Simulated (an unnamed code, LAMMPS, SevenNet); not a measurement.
Ladder of methods for the TO(Γ) frequency of rock-salt BaO

Reference value: 146 cm⁻¹ (measured, temperature not stated, no zero-point or thermal correction; as tabulated in Roshan et al. (2021), arXiv:2110.13857).

| level (code) | value (cm⁻¹) | cell (Å³/atom) |
|---|---|---|
| ionic model bush1994 (shell model, LAMMPS) | 259 | 20.74 |
| ionic model lewis1985b (shell model, LAMMPS) | 126 | 20.94 |
| ionic model pedone2006 (rigid ions, LAMMPS) | 272 | 20.81 |
| SevenNet-0 | 130 | 22.03 |
| LDA (unnamed code) | ? | 20.06 |
| PBE (unnamed code) | ? | 21.65 |

Question: Some entries are withheld; supply them.

Answer: 
- LDA (unnamed code), value (cm⁻¹): 86
- PBE (unnamed code), value (cm⁻¹): 71

Differences against the reference: ionic model bush1994 +77 %, ionic model lewis1985b -13.7 %, ionic model pedone2006 +86 %, SevenNet-0 -11.0 %, LDA -41 %, PBE -51 %.

Closest of the ranked levels: SevenNet-0 (-11.0 %). Among them ionic model pedone2006 (+86 %) misses by most. Every level misses the reference by more than 5 %. Even the nearest is off by 11.0 %.

The measured value isn't corrected to a static lattice, so vibrations enter the comparison.  Each level is taken at its own relaxed cell. The unnamed code's density-functional and Hartree–Fock values are scalar-relativistic unless marked +SOC, with PAW data made under PBE.

Empirical potentials (ionic model bush1994, ionic model lewis1985b, ionic model pedone2006) are fitted to chosen data: where that held the value shown, agreement is built in, and what lay outside the fit can be far off. SevenNet-0 is trained on PBE data, yet it gives 130 cm⁻¹ where PBE itself gives 71 cm⁻¹: it misses its own target here, and its closeness to the measured value is fortuitous.

Differences are worked out from the printed values.
